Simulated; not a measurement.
Results of r²SCANh (PAW) for antifluorite Mg2Si.

Settings: plane-wave cutoff 520 eV, 8×8×8 k mesh, Fermi–Dirac smearing 0.01 eV, scalar-relativistic PAW data made under PBE.

Properties against volume:

```tsv
V (Å³/atom)	P (GPa)	direct gap at Γ (eV)	smallest gap on the k mesh (eV)
20.097	3.35	3.234	0.718
20.626	1.58	3.058	0.748
21.197	-0.11	2.875	0.776
21.683	-1.38	2.724	0.799
22.212	-2.61	2.566	0.821
```

The fundamental gap (0.77 eV at the equilibrium volume, on the SCF mesh) lies elsewhere than Γ–Γ.

Measured, for comparison: band gap 0.77 eV (temperature not stated, no zero-point or thermal correction, indirect, Γ–X; as tabulated in Ryu et al. (2019), arXiv:1905.06140).
